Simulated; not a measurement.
# AlH₄ (doublet): one geometry, many settings at distance Al1–H5 = 1.290 Å

What do other methods and options give for AlH₄ (doublet) at this geometry, and how long do they take?

Computed with an electronic-structure code, Gaussian basis. Level: the settings change from run to run.

32 further runs of the same task are left out: 8 for a known fault of the program, 2 for a mislabelled method, 17 that didn't finish, 5 set aside as unsound or not needed.

### 1 The system

The geometry derives from a PBE0/def2-TZVP stationary point (not a proven minimum). One bond is set to the value named and the two fragments are kept rigid.

5 atoms, charge 0, spin multiplicity 2.

Atoms are counted from 1 here; the program's logs count them from 0.

Bond lengths: Al1–H4 1.595 Å, Al1–H5 1.290 Å, H2–H3 0.766 Å. Angles: H4–Al1–H5 120.0°.

Coordinates:

```xyz
5

Al   -0.0549   -0.0084   -0.1332
H     0.4537   -0.0068    1.9854
H    -0.3121   -0.0175    1.9560
H     0.7383    1.3747   -0.1892
H     0.5899   -1.1244   -0.1870
```

### 2 HF/6-31G

Contents of in.yaml:

```yaml
crystal:
  periodic: [false, false, false]
  atoms:
    - {symbol: Al, position_ang: [-0.054904, -0.008442, -0.133182]}
    - {symbol: H, position_ang: [0.453685, -0.006787, 1.985358]}
    - {symbol: H, position_ang: [-0.312103, -0.017495, 1.955975]}
    - {symbol: H, position_ang: [0.738264, 1.374721, -0.189211]}
    - {symbol: H, position_ang: [0.589884, -1.124442, -0.186967]}
basis:
  gaussian: {orbitals: 6-31G, point_charges: [{charge: -0.50, position_ang: [4.482, 0.663, -0.259]}]}
magnetization: {spin_polarized: true, initial_magnetization: 1}
hamiltonian: {xc: hf}
scf: {lower_state_search: off}
output: {forces: true, orbitals: {seedname: orbitals}}
```

Command:

```
$ dft run in.yaml --threads 1 --pin off --events-out ev --progress --plain --max-ram 2393MiB
```

The log of the run:

```text
Functional definition: HF
  name "HF"
  cite "Fock, Z. Phys. 61, 126 (1930) doi:10.1007/BF01340294"
  parent pbe
  exchange = exact_x
  correlation = 0
these checks for a lower state are left out or cut short: stability, starts, cluster_reference, orbital_swaps, neighbouring_geometries, increment
266 factors; integrals over basis functions are off by at most 1.1e-3 eV
mean field evaluation 1: about -6640.8144 eV, gradient 6.6e0 eV
mean field evaluation 2: about -6640.8174 eV, gradient 6.6e0 eV
mean field evaluation 4: about -6641.4200 eV, gradient 5.4e-1 eV
mean field evaluation 8: about -6641.4296 eV, gradient 4.9e-4 eV
mean field -6641.42961599 eV, -244.0680366650 hartree, gradient 1.6e-6 eV, S^2 0.751182; 0 other end points of the search recorded, 0 dependent functions left out
the calculation of the forces begins
reference -6641.42961599 eV, -244.0680366650 hartree; 9, 8 occupied and 12, 13 virtual orbitals, 266 factors
Total energy: -6641.42961599 eV, -244.0680366650 hartree
Atom 0 at    -0.054904    -0.008442    -0.133182 Å, force    -3.716398     6.736974    -0.340373 eV/Å
Atom 1 at     0.453685    -0.006787     1.985358 Å, force    -0.980879    -0.006846     0.265298 eV/Å
Atom 2 at    -0.312103    -0.017495     1.955975 Å, force     1.037857     0.004858     0.381228 eV/Å
Atom 3 at     0.738264     1.374721    -0.189211 Å, force    -0.127193     0.204069    -0.001788 eV/Å
Atom 4 at     0.589884    -1.124442    -0.186967 Å, force     3.766524    -6.923688    -0.317988 eV/Å
Dipole moment:     0.001789    -0.096715     0.195160 e Å
Checks for a lower state left out: stability, starts, cluster_reference, orbital_swaps, neighbouring_geometries, increment
```

Run time: 0.12 s. Hardware: 1 thread of Arm Neoverse V2, shared host.

From the report: ⟨S²⟩ of the determinant 0.751 (pure doublet: 0.75).

### 3 CASCI(11,7)/6-31G

Contents of in.yaml:

```yaml
crystal:
  periodic: [false, false, false]
  atoms:
    - {symbol: Al, position_ang: [-0.054904, -0.008442, -0.133182]}
    - {symbol: H, position_ang: [0.453685, -0.006787, 1.985358]}
    - {symbol: H, position_ang: [-0.312103, -0.017495, 1.955975]}
    - {symbol: H, position_ang: [0.738264, 1.374721, -0.189211]}
    - {symbol: H, position_ang: [0.589884, -1.124442, -0.186967]}
basis:
  gaussian: {orbitals: 6-31G}
magnetization: {spin_polarized: false, initial_magnetization: 1}
hamiltonian: {pseudopotentials: {relativity: scalar}}
correlation: {active_space: {window: {electrons: 11, orbitals: 7}, fixed_orbitals: true, states: [{multiplicity: 2, weights: [1, 1, 0.5]}], root: 2}}
```

Launched as before.

The log of the run:

```text
Functional definition: HF
  name "HF"
  cite "Fock, Z. Phys. 61, 126 (1930) doi:10.1007/BF01340294"
  parent pbe
  exchange = exact_x
  correlation = 0
462 factors; integrals over basis functions are off by at most 1.0e-7 eV
mean field evaluation 1: about -6651.6415 eV, gradient 8.8e0 eV
mean field evaluation 2: about -6651.6445 eV, gradient 8.7e0 eV
mean field evaluation 4: about -6652.2593 eV, gradient 2.3e-1 eV
mean field evaluation 8: about -6652.2598 eV, gradient 7.5e-4 eV
mean field -6652.25975604 eV, -244.4660369710 hartree, gradient 2.9e-6 eV, S^2 0.750000; 0 other end points of the search recorded, 0 dependent functions left out
reference -6652.25975604 eV, -244.4660369710 hartree; 9, 8 occupied and 12, 13 virtual orbitals, 462 factors
state -6652.29280320 eV, -244.4672514316 hartree
state -6648.86320929 eV, -244.3412161802 hartree
state -6645.98736326 eV, -244.2355307878 hartree
Total energy: -6645.98736326 eV, -244.2355307878 hartree
Relativity: scalar
```

Run time: 0.15 s. Hardware: 1 thread of Arm Neoverse V2, shared host.

From the report: 147 determinants; active occupations (of the averaged states) 2.00, 2.00, 2.00, 1.99, 1.80, 0.80, 0.41.

### 4 MRCISD+Q(relaxed)(1,7)/6-31G

Contents of in.yaml:

```yaml
crystal:
  periodic: [false, false, false]
  atoms:
    - {symbol: Al, position_ang: [-0.054904, -0.008442, -0.133182]}
    - {symbol: H, position_ang: [0.453685, -0.006787, 1.985358]}
    - {symbol: H, position_ang: [-0.312103, -0.017495, 1.955975]}
    - {symbol: H, position_ang: [0.738264, 1.374721, -0.189211]}
    - {symbol: H, position_ang: [0.589884, -1.124442, -0.186967]}
basis:
  gaussian: {orbitals: 6-31G, fitting: {mean_field: def2-universal-jkfit}}
magnetization: {spin_polarized: false, initial_magnetization: 1}
correlation: {method: fic_mrcisd_q_relaxed, electrons: outside_noble_gas, active_space: {window: {electrons: 1, orbitals: 7}, states: [{multiplicity: 2, weights: [0.5, 1, 0.5, 1]}], root: 3}}
```

The command is unchanged.

The log of the run, cut to the lines that bear on the results:

```text
Functional definition: HF
  name "HF"
  cite "Fock, Z. Phys. 61, 126 (1930) doi:10.1007/BF01340294"
  parent pbe
[...]
200 factors; integrals over basis functions are off by at most 9.7e-2 eV
[...]
mean field -6641.46922069 eV, -244.0694921110 hartree, gradient 1.9e-6 eV, S^2 0.750000; 0 other end points of the search recorded, 0 dependent functions left out
reference -6641.46922069 eV, -244.0694921110 hartree; 9, 8 occupied and 12, 13 virtual orbitals, 200 factors
state -6641.31282639 eV, -244.0637447263 hartree
state -6638.28977914 eV, -243.9526497888 hartree
state -6635.35604995 eV, -243.8448372300 hartree
state -6634.50835349 eV, -243.8136849596 hartree
contracted CI cycle   1: correlation 0.00000000 eV, 0.0000000000 hartree, residual 9.43e0 eV
contracted CI cycle   2: correlation -1.88642435 eV, -0.0693248162 hartree, residual 1.40e0 eV
contracted CI cycle   3: correlation -1.94949538 eV, -0.0716426340 hartree, residual 3.52e-1 eV
[...]
contracted CI cycle  12: correlation -2.24991137 eV, -0.0826827177 hartree, residual 9.57e-2 eV
contracted CI cycle  13: correlation -2.25007978 eV, -0.0826889069 hartree, residual 2.49e-2 eV
contracted CI cycle  14: correlation -2.25005838 eV, -0.0826881203 hartree, residual 4.79e-2 eV
contracted CI cycle  15: correlation -2.25010152 eV, -0.0826897058 hartree, residual 1.61e-2 eV
contracted CI cycle  16: correlation -2.25011071 eV, -0.0826900435 hartree, residual 5.33e-3 eV
contracted CI cycle  17: correlation -2.25011201 eV, -0.0826900911 hartree, residual 2.65e-3 eV
contracted CI cycle  18: correlation -2.25011192 eV, -0.0826900880 hartree, residual 3.05e-3 eV
contracted CI cycle  19: correlation -2.25011227 eV, -0.0826901006 hartree, residual 1.20e-3 eV
contracted CI cycle  20: correlation -2.25011232 eV, -0.0826901026 hartree, residual 4.85e-4 eV
state -6634.50835349 eV, -243.8136849596 hartree; corrected -6636.98232291 eV, -243.9046016589 hartree
WARN: 3 active orbitals are nearly empty or full. The corrections depend on them more than the energy does, and are more stable in an active space without them
Total energy: -6636.98232291 eV, -243.9046016589 hartree
```

Run time: 2.1 s. Hardware: 1 thread of Arm Neoverse V2, shared host.

From the report: 7 determinants; active occupations (of the averaged states) 0.33, 0.33, 0.17, 0.17, 0.00, 0.00, 0.00. The report marks this result as in doubt.

### 5 CISD/6-31++G**

Contents of in.yaml:

```yaml
crystal:
  periodic: [false, false, false]
  atoms:
    - {symbol: Al, position_ang: [-0.054904, -0.008442, -0.133182]}
    - {symbol: H, position_ang: [0.453685, -0.006787, 1.985358]}
    - {symbol: H, position_ang: [-0.312103, -0.017495, 1.955975]}
    - {symbol: H, position_ang: [0.738264, 1.374721, -0.189211]}
    - {symbol: H, position_ang: [0.589884, -1.124442, -0.186967]}
basis:
  gaussian: {orbitals: "6-31++G**"}
magnetization: {spin_polarized: false, initial_magnetization: 1}
correlation: {active_space: {ras: {orbitals: [8, 1, 38], electrons: 17, max_holes: 2, max_particles: 2}, fixed_orbitals: true}}
```

Same command.

The log of the run:

```text
Functional definition: HF
  name "HF"
  cite "Fock, Z. Phys. 61, 126 (1930) doi:10.1007/BF01340294"
  parent pbe
  exchange = exact_x
  correlation = 0
405 factors; integrals over basis functions are off by at most 1.3e-3 eV
mean field evaluation 1: about -6641.5295 eV, gradient 9.9e0 eV
mean field evaluation 2: about -6641.5450 eV, gradient 9.9e0 eV
mean field evaluation 4: about -6642.4102 eV, gradient 3.7e-1 eV
mean field evaluation 8: about -6642.4120 eV, gradient 1.9e-4 eV
mean field -6642.41195509 eV, -244.1041369612 hartree, gradient 3.8e-6 eV, S^2 0.750000; 0 other end points of the search recorded, 0 dependent functions left out
reference -6642.41195509 eV, -244.1041369612 hartree; 9, 8 occupied and 38, 39 virtual orbitals, 405 factors
state -6645.51372758 eV, -244.2181249976 hartree
Total energy: -6645.51372758 eV, -244.2181249976 hartree
```

Run time: 13 s. Hardware: 1 thread of Arm Neoverse V2, shared host.

From the report: 238,839 determinants.

### 6 CCSDT on ROHF/6-31G

in.yaml: that of step 5 with these lines changed.

```diff
@@ -9,4 +9,6 @@
 basis:
-  gaussian: {orbitals: "6-31++G**"}
+  gaussian: {orbitals: 6-31G}
 magnetization: {spin_polarized: false, initial_magnetization: 1}
-correlation: {active_space: {ras: {orbitals: [8, 1, 38], electrons: 17, max_holes: 2, max_particles: 2}, fixed_orbitals: true}}
+correlation: {method: ccsdt, electrons: all}
+accuracy: high
+output: {forces: true}
```

Launched as before.

The log of the run, cut to the lines that bear on the results:

```text
Functional definition: HF
  name "HF"
  cite "Fock, Z. Phys. 61, 126 (1930) doi:10.1007/BF01340294"
  parent pbe
[...]
484 factors; integrals over basis functions are off by at most 2.7e-9 eV
[...]
mean field -6641.46911867 eV, -244.0694883617 hartree, gradient 2.3e-8 eV, S^2 0.750000; 2 other end points of the search recorded, 0 dependent functions left out
determinant -6641.46911867 eV, -244.0694883617 hartree, with singles and doubles -6643.41734735 eV, -244.1410844453 hartree
determinant -6638.34988226 eV, -243.9548585379 hartree, with singles and doubles -6640.53741107 eV, -244.0352487389 hartree
reference -6641.46911867 eV, -244.0694883617 hartree; 9, 8 occupied and 12, 13 virtual orbitals, 484 factors
second order -1.39394464 eV of doubles, -0.00578516 eV of singles
cycle   1  -1.76091242 eV  change   -3.6e-1 eV  update   5.1e-2
[...]
cycle  22  -1.97339319 eV  change    1.1e-9 eV  update  7.1e-10
[...]
Total energy: -6643.44251186 eV, -244.1420092238 hartree
Atom 0 at    -0.054904    -0.008442    -0.133182 Å, force    -4.123551     6.534163    -0.212448 eV/Å
Atom 1 at     0.453685    -0.006787     1.985358 Å, force    -0.331703    -0.004777     0.256754 eV/Å
Atom 2 at    -0.312103    -0.017495     1.955975 Å, force     0.358982     0.001394     0.302651 eV/Å
Atom 3 at     0.738264     1.374721    -0.189211 Å, force     0.171490     0.452213    -0.016748 eV/Å
Atom 4 at     0.589884    -1.124442    -0.186967 Å, force     3.924782    -6.982993    -0.330210 eV/Å
Dipole moment:    -0.055906    -0.101050     0.195255 e Å
```

Wall time 19 s (1 thread of Arm Neoverse V2, shared host); peak memory 0.37 GiB.

From the report: correlation -1.9734 eV; T1 0.008; largest double amplitude 0.03.

### 7 The runs in one table

 † marks a result that the program doubts.

| level | correlated | functions | energy (eV) | time |
| --- | --- | --- | --- | --- |
| HF/6-31G (beside a point charge) |  | 21 | -6641.4296 | 0.12 s |
| CASCI(11,7)/6-31G (excited root 2 of an average, relativity set) |  | 21 | -6645.9874 | 0.15 s |
| MRCISD+Q(relaxed)(1,7)/6-31G (excited root 3 of an average) † | outside noble gas | 21 | -6636.9823 | 2.1 s |
| CISD/6-31++G** | all | 47 | -6645.5137 | 13 s |
| CCSDT on ROHF/6-31G | all | 21 | -6643.4425 | 19 s |

### 8 Outcome

| quantity | value |
| --- | --- |
| runs | 5 |
| quickest | HF/6-31G (beside a point charge), 0.12 s |
| slowest | CCSDT on ROHF/6-31G, 19 s |

What this shows: Total energies in different bases, with other cores or another treatment of relativity can't be set against each other. CCSDT on ROHF/6-31G took 159 times as long as HF/6-31G (beside a point charge); the jobs differ in more than the method.
